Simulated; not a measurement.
Chalcopyrite AgGaSe2, treated with dielectric-dependent PBE hybrid (PAW).

Settings: plane-wave cutoff 460 eV, 6×6×6 k mesh, Fermi–Dirac smearing 0.01 eV, no spin polarisation, scalar-relativistic PAW data made under PBE.

Cell (measured lattice):

Space group I-42d (No. 122); a = b = 5.9921 Å, c = 10.8830 Å, α = β = γ = 90.00°

```csv
atom,site,symmetry,x,y,z
Ga,4b,-4..,0.0000,0.0000,0.5000
Ag,4a,-4..,0.0000,0.0000,0.0000
Se,8d,.2.,0.2883,0.2500,0.1250
```
(The calculation used a cell of 8 atoms; values per cell refer to that cell.)

### Question
Predict the band gap.

### Answer

- band gap = 1.24 eV (on the SCF k mesh)

Measured, for comparison: band gap 1.83 eV (temperature not stated, no zero-point or thermal correction, direct or pseudo-direct at Γ; as tabulated in Ghosh et al. (2024), arXiv:2401.16805).

Note: cell and atoms aren't relaxed at this level (largest force component 0.46 eV/Å, pressure 2.7 GPa).

Spin–orbit coupling is not included.

Computed values are for the static lattice.

It cost roughly 60 core-minutes of CPU time.

The program is a first-principles code.
